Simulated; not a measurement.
With r²SCAN (plane waves, PAW), ZrS3 in the monoclinic phase (P2_1/m; Zr on 2e, S on 2e, S on 2e, S on 2e) relaxes to a = 5.185 Å, b = 3.650 Å, c = 9.248 Å, β = 97.4°. Its formation energy from the elements is -1.42 eV/atom, with no fitted shifts.

The Kohn–Sham gap is 1.49 eV (indirect).

Measured, for comparison: gap (eV) 1.91 [measured, cited; temperature not stated; phase assumed; as given in Joshua O Island, Aday J Molina-Mendoza, Mariam Barawi et al., 2D Materials (2017), arXiv:1702.01865] against 1.49 (no spin–orbit coupling). The calculation is for a static lattice.

The first step of the workflow began from a Materials Project structure, measured or hypothetical; the Crystallography Open Database copy checked does not list it. Whether it is the stable phase at ambient conditions was not checked. The cell was relaxed with r²SCAN under the symmetry of its start; its stability against distortions is not shown here. No spin polarisation was allowed. A crystal of weakly bound layers computed without a dispersion correction: the cell and the soft elastic constants depend strongly on that. The references are the lowest solids computed at this level, not always the standard phases. Scalar-relativistic: spin–orbit coupling is off unless named, which matters more the heavier the elements.

Potentials: the later of the program's two PAW sets.
